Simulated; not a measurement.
# Si²⁺ in [Ne] 3s2: an all-electron calculation

Aim: the levels, the sizes of the orbitals and the parts of the energy of the silicon ion Si2+.

Method: scalar-relativistic Kohn-Sham, PBE, spin-unpolarised, spherical densities, finite nucleus. Code: a radial shooting solver on a logarithmic mesh, Libxc functionals.

## 1. The atom as given

* element: silicon (Z = 14)
* charge: +2
* electrons: 12
* configuration: [Ne] 3s2
* nuclear rms radius: 3.1224 fm

The outer shells:

Si²⁺
```
[Ne] core
3s [↑↓]
```

## 2. The run

Settings of this run:

```text
Z 14
configuration [Ne] 3s2
relativity scalar-relativistic
functional pbe,pbe
spin unpolarised
nucleus finite rms 3.1224 fm
c 137.035999084
```

Command:

```console
python run_ks.py task.json out
```

The same process makes all the runs of this session.

**Question.** What will this run give?

**Answer**, as computed:

```
                        quantity                value
                    total energy   -288.96448 hartree
exchange-correlation share of it               6.97 %
                            −T/E               1.0026
          highest occupied level       3s, -28.536 eV
    most extended occupied level  3s, <r> = 1.95 bohr
 radius at density 0.001 e/bohr³            3.43 bohr
    maxima of the radial density                    2
         ionisation energy, NIST     33.493 (exp.) eV
```

3 principal shells are occupied and 2 maxima appear in the radial density; where shells overlap, one shows as a shoulder or not at all. −T/E is 1.003: with relativity the kinetic term as defined here no longer equals −E. The top level binds by 28.536 eV, 85 % of the NIST ionisation energy of 33.493 eV; the potential of a semilocal functional falls off too fast, so its top eigenvalue is too shallow. 

**Sources of the measured values.**

NIST reports: ionisation energy of Si²⁺ 33.493 eV.

Timing: the run behind this took 0.05 s (wall time) on one thread of AMD EPYC 7R43. The host was shared with other jobs, which can slow a run.
